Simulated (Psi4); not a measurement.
# wB97M-V/def2-SVPD run of C3HN (cyanoacetylene), part 2 of 2

Psi4 1.11.

**3. The triplet**

job.inp reads:

```
memory 1600 MB

molecule system {
  0 3
  C     -0.137800     1.253000     0.148800
  C     -0.000300     0.068900     0.002100
  C      0.157500    -1.280600    -0.165000
  N      0.291100    -2.418400    -0.305600
  H     -0.260600     2.303500     0.278300
  symmetry c1
}

set {
  basis def2-SVPD
  reference uks
  puream true
  e_convergence 1e-09
  d_convergence 1e-08
  scf_type pk
  dft_radial_points 99
  dft_spherical_points 590
  maxiter 100
}

e_tot = energy('wb97m-v')
```

Run with:

```console
psi4 job.inp job.out -n 1
```

job.out:

```text
Psi4 1.11 release

   => Loading Basis Set <=

    Name: DEF2-SVPD
    Role: ORBITAL
    Keyword: BASIS

         ---------------------------------------------------------
                                   SCF
                              UKS Reference
                        1 Threads,   1525 MiB Core
         ---------------------------------------------------------

  ==> Geometry <==

    Molecular point group: c1
    Full point group: C1

    Geometry (in Angstrom), charge = 0, multiplicity = 3:

       Center              X                  Y                   Z               Mass
    ------------   -----------------  -----------------  -----------------  -----------------
         C           -0.217125315094     1.861652460492     0.230509238378    12.000000000000
         C           -0.079625315094     0.677552460492     0.083809238378    12.000000000000
         C            0.078174684906    -0.671947539508    -0.083290761622    12.000000000000
         N            0.211774684906    -1.809747539508    -0.223890761622    14.003074004430
         H           -0.339925315094     2.912152460492     0.360009238378     1.007825032230

  Running in c1 symmetry.

  Rotational constants: A = 2142890.72636  B =      0.15322  C =      0.15322 [cm^-1]
  Rotational constants: A = 64242247808.19424  B =   4593.39162  C =   4593.39132 [MHz]
  Nuclear repulsion =   77.250015080974137

  Charge       = 0
  Multiplicity = 3
  Electrons    = 26
  Nalpha       = 14
  Nbeta        = 12

  ==> Algorithm <==

  SCF Algorithm Type is PK.
  DIIS enabled.
  MOM disabled.
  Fractional occupation disabled.
  Guess Type is SAD.
  Energy threshold   = 1.00e-09
  Density threshold  = 1.00e-08
  Integral threshold = 1.00e-12

  ==> Primary Basis <==

  Basis Set: DEF2-SVPD
    Blend: DEF2-SVPD
    Number of shells: 36
    Number of basis functions: 88
    Number of Cartesian functions: 96
    Spherical Harmonics?: true
    Max angular momentum: 2

  ==> DFT Potential <==

   => LibXC <=

    Version 7.1.2

   => Composite Functional: WB97M-V <=

    wB97M-V Hyb-GGA Exchange-Correlation Functional

    Deriv               =              1
    GGA                 =           TRUE
    Meta                =           TRUE

    Exchange Hybrid     =           TRUE
    MP2 Hybrid          =          FALSE

   => Exchange-Correlation Functionals <=

    1.0000   wB97M-V exchange-correlation functional

   => Exact (HF) Exchange <=

    0.8500            HF,LR [omega = 0.3000]
    0.1500               HF

   => LibXC Density Thresholds  <==

    XC_HYB_MGGA_XC_WB97M_V:  1.00E-13

   => VV10 Non-Local Parameters <=

    VV10 B              =     6.0000E+00
    VV10 C              =     1.0000E-02

   => Molecular Quadrature <=

    Radial Scheme          =       TREUTLER
    Pruning Scheme         =           NONE
    Nuclear Scheme         =       TREUTLER

    Blocking Scheme        =         OCTREE
    BS radius alpha        =              1
    Pruning alpha          =              1
    Radial Points          =             99
    Spherical Points       =            590
    Total Points           =         281040
    Total Blocks           =           2051
    Max Points             =            256
    Max Functions          =             87
    Weights Tolerance      =       1.00E-15

  ==> Integral Setup <==

  Using in-core PK algorithm.
   Calculation information:
      Number of atoms:                   5
      Number of AO shells:              36
      Number of primitives:             62
      Number of atomic orbitals:        96
      Number of basis functions:        88

      Integral cutoff                 1.00e-12
      Number of threads:                 1

  Performing in-core PK
  Using 23008458 doubles for integral storage.
  We computed 212976 shell quartets total.
  Whereas there are 222111 unique shell quartets.

  Computing range-separated integrals for PK
  We computed 212976 wK shell quartets total.
  Whereas there are 222111 wK unique shell quartets.

  ==> DiskJK: Disk-Based J/K Matrices <==

    J tasked:                  Yes
    K tasked:                  Yes
    wK tasked:                 Yes
    Omega:               3.000E-01
    Memory [MiB]:              457
    Schwarz Cutoff:          1E-12

  Cached 33.3% of DFT collocation blocks in 0.518 [GiB].

  Minimum eigenvalue in the overlap matrix is 2.5289247073E-05.
  Reciprocal condition number of the overlap matrix is 3.6072437949E-06.
    Using symmetric orthogonalization.

  ==> Pre-Iterations <==

  SCF Guess: Superposition of Atomic Densities via on-the-fly atomic UHF (no occupation information).

   -------------------------
    Irrep   Nso     Nmo
   -------------------------
     A         88      88
   -------------------------
    Total      88      88
   -------------------------

  ==> Iterations <==

                        Total Energy        Delta E     RMS |[F,P]|

   @UKS iter SAD:  -168.38008033825426   -1.68380e+02   0.00000e+00
   @UKS iter   1:  -169.13127083137371   -7.51190e-01   4.30305e-03 DIIS/ADIIS
   @UKS iter   2:  -169.15879714471970   -2.75263e-02   3.89920e-03 DIIS/ADIIS
   @UKS iter   3:  -169.20777680087190   -4.89797e-02   1.11059e-03 DIIS/ADIIS
   @UKS iter   4:  -169.21296833655015   -5.19154e-03   2.74770e-04 DIIS/ADIIS
   @UKS iter   5:  -169.21385090573241   -8.82569e-04   1.59898e-04 DIIS/ADIIS
   @UKS iter   6:  -169.21427422439970   -4.23319e-04   7.95962e-05 DIIS
   @UKS iter   7:  -169.21461456886254   -3.40344e-04   6.15051e-05 DIIS
   @UKS iter   8:  -169.21480416702340   -1.89598e-04   4.66126e-05 DIIS
   @UKS iter   9:  -169.21502914117963   -2.24974e-04   3.03339e-05 DIIS
   @UKS iter  10:  -169.21517833650702   -1.49195e-04   1.23064e-05 DIIS
   @UKS iter  11:  -169.21519741759926   -1.90811e-05   6.24347e-06 DIIS
   @UKS iter  12:  -169.21520132912201   -3.91152e-06   4.12794e-06 DIIS
   @UKS iter  13:  -169.21520306148096   -1.73236e-06   2.56732e-06 DIIS
   @UKS iter  14:  -169.21520393696463   -8.75484e-07   1.14210e-06 DIIS
   @UKS iter  15:  -169.21520408782075   -1.50856e-07   3.94762e-07 DIIS
   @UKS iter  16:  -169.21520409238374   -4.56299e-09   3.27264e-07 DIIS
   @UKS iter  17:  -169.21520409364928   -1.26553e-09   1.14768e-07 DIIS
   @UKS iter  18:  -169.21520409413964   -4.90360e-10   6.71245e-08 DIIS
   @UKS iter  19:  -169.21520409428933   -1.49697e-10   2.53243e-08 DIIS
   @UKS iter  20:  -169.21520409431292   -2.35900e-11   1.23921e-08 DIIS
   @UKS iter  21:  -169.21520409431596   -3.04112e-12   6.07356e-09 DIIS
  Energy and wave function converged.

  ==> Post-Iterations <==

   Electrons on quadrature grid:
      Nalpha   =   14.0000000071 ; deviation = 7.079e-09
      Nbeta    =   12.0000000088 ; deviation = 8.793e-09
      Ntotal   =   26.0000000159 ; deviation = 1.587e-08

   @Spin Contamination Metric:   1.168859674E-02
   @S^2 Expected:                2.000000000E+00
   @S^2 Observed:                2.011688597E+00
   @S   Expected:                1.000000000E+00
   @S   Observed:                1.000000000E+00

    Orbital Energies [Eh]
    ---------------------

    Alpha Occupied:

       1A    -14.550256     2A    -10.448128     3A    -10.434464
       4A    -10.427166     5A     -1.066594     6A     -0.968844
       7A     -0.803640     8A     -0.682500     9A     -0.553940
      10A     -0.529123    11A     -0.508209    12A     -0.473607
      13A     -0.435364    14A     -0.235254

    Alpha Virtual:

      15A      0.011437    16A      0.052879    17A      0.082816
      18A      0.135033    19A      0.166774    20A      0.189698
      21A      0.213822    22A      0.251575    23A      0.252561
      24A      0.252648    25A      0.268035    26A      0.287024
      27A      0.291656    28A      0.292946    29A      0.307632
      30A      0.343984    31A      0.347066    32A      0.348334
      33A      0.368644    34A      0.371262    35A      0.371640
      36A      0.407841    37A      0.487171    38A      0.488216
      39A      0.495137    40A      0.497833    41A      0.536124
      42A      0.611140    43A      0.670542    44A      0.675447
      45A      0.689633    46A      0.690123    47A      0.691306
      48A      0.738052    49A      0.750938    50A      0.843435
      51A      0.988567    52A      0.999918    53A      1.000167
      54A      1.073909    55A      1.083388    56A      1.088093
      57A      1.134762    58A      1.182137    59A      1.209630
      60A      1.270572    61A      1.311981    62A      1.329949
      63A      1.484798    64A      1.507291    65A      1.519841
      66A      1.630905    67A      1.662248    68A      1.662600
      69A      1.714892    70A      1.719904    71A      1.727620
      72A      1.831263    73A      1.831570    74A      2.049399
      75A      2.049967    76A      2.074962    77A      2.089051
      78A      2.284223    79A      2.511755    80A      2.511935
      81A      2.694984    82A      2.714032    83A      2.758024
      84A      3.253551    85A      3.279478    86A      3.296413
      87A      3.669501    88A      4.151215

    Beta Occupied:

       1A    -14.537795     2A    -10.441163     3A    -10.427864
       4A    -10.421335     5A     -1.043647     6A     -0.931414
       7A     -0.780718     8A     -0.664265     9A     -0.516047
      10A     -0.485228    11A     -0.469791    12A     -0.413719

    Beta Virtual:

      13A     -0.151144    14A      0.029607    15A      0.050842
      16A      0.063212    17A      0.083941    18A      0.137313
      19A      0.193279    20A      0.202538    21A      0.223424
      22A      0.250815    23A      0.252371    24A      0.273032
      25A      0.276666    26A      0.300828    27A      0.300933
      28A      0.315691    29A      0.316714    30A      0.344812
      31A      0.347258    32A      0.348169    33A      0.373543
      34A      0.374125    35A      0.377700    36A      0.410332
      37A      0.487541    38A      0.487570    39A      0.500458
      40A      0.500598    41A      0.537529    42A      0.619437
      43A      0.677858    44A      0.679559    45A      0.691665
      46A      0.692066    47A      0.695175    48A      0.755825
      49A      0.762336    50A      0.854789    51A      1.003447
      52A      1.012158    53A      1.016807    54A      1.092233
      55A      1.101708    56A      1.102489    57A      1.150730
      58A      1.204881    59A      1.221796    60A      1.289065
      61A      1.341244    62A      1.357196    63A      1.496591
      64A      1.541557    65A      1.550137    66A      1.649987
      67A      1.701383    68A      1.706087    69A      1.728682
      70A      1.741598    71A      1.749472    72A      1.853621
      73A      1.857220    74A      2.097677    75A      2.103672
      76A      2.105033    77A      2.115878    78A      2.312073
      79A      2.554284    80A      2.556058    81A      2.739896
      82A      2.755794    83A      2.787981    84A      3.292202
      85A      3.314103    86A      3.328402    87A      3.713117
      88A      4.203491

    Final Occupation by Irrep:
              A
    DOCC [    12 ]
    SOCC [     2 ]
    NA   [    14 ]
    NB   [    12 ]

  @UKS Final Energy:  -169.21520409431596

   => Energetics <=

    Nuclear Repulsion Energy =             77.2500150809741370
    One-Electron Energy =                -379.2750036633069612
    Two-Electron Energy =                 149.3246046880358051
    DFT Exchange-Correlation Energy =     -16.6206670228967575
    Empirical Dispersion Energy =           0.0000000000000000
    VV10 Nonlocal Energy =                  0.1058468228777979
    Total Energy =                       -169.2152040943159648

  UHF NO Occupations:
  HONO-2 :   12  A 1.9962763
  HONO-1 :   13  A 1.0000000
  HONO-0 :   14  A 1.0000000
  LUNO+0 :   15  A 0.0037237
  LUNO+1 :   16  A 0.0007256
  LUNO+2 :   17  A 0.0005910
  LUNO+3 :   18  A 0.0003652

Computation Completed

Properties will be evaluated at   0.000000,   0.000000,   0.000000 [a0]

Properties computed using the SCF density matrix

 Multipole Moments:

 ------------------------------------------------------------------------------------
     Multipole            Electronic (a.u.)      Nuclear  (a.u.)        Total (a.u.)
 ------------------------------------------------------------------------------------

 L = 1.  Multiply by 2.5417464519 to convert [e a0] to [Debye]
 Dipole X            :          0.1371444           -0.3192847           -0.1821403
 Dipole Y            :         -1.1793563            2.7353105            1.5559542
 Dipole Z            :         -0.1458719            0.3381480            0.1922761
 Magnitude           :                                                    1.5783342

 ------------------------------------------------------------------------------------

	total time  =        238 seconds =       3.97 minutes

    Psi4 run time: 0:03:58.67
```

Wall time 4 min (1 thread of Intel Xeon Platinum 8259CL at 2.50GHz (Skylake/Cascade Lake), shared host); peak memory 0.93 GiB.

**4. Outcome**

The summary covers parts 1 to 2.

At wB97M-V/def2-SVPD:

| quantity | value |
| --- | --- |
| singlet: total energy | -169.39332 Eh |
| singlet: dipole moment | 3.89 D |
| singlet: HOMO energy | -11.24 eV |
| singlet: LUMO energy | 0.56 eV |
| singlet: HOMO–LUMO gap | 11.81 eV |
| triplet: total energy | -169.21520 Eh |
| triplet: dipole moment | 4.01 D |
| triplet: HOMO energy (highest over α and β) | -6.40 eV |
| triplet: LUMO energy (lowest over α and β) | -4.11 eV |
| triplet: ⟨S²⟩ | 2.012 |
| vertical energy of the triplet above the singlet | 4.847 eV |

In words: At this shape the triplet lies 4.85 eV (468 kJ/mol) above the singlet. At wB97M-V/def2-SVPD: Experiment gives 3.72 D for the dipole moment (NIST CCCBDB), so the computed value is 0.17 D (5 %) too high.
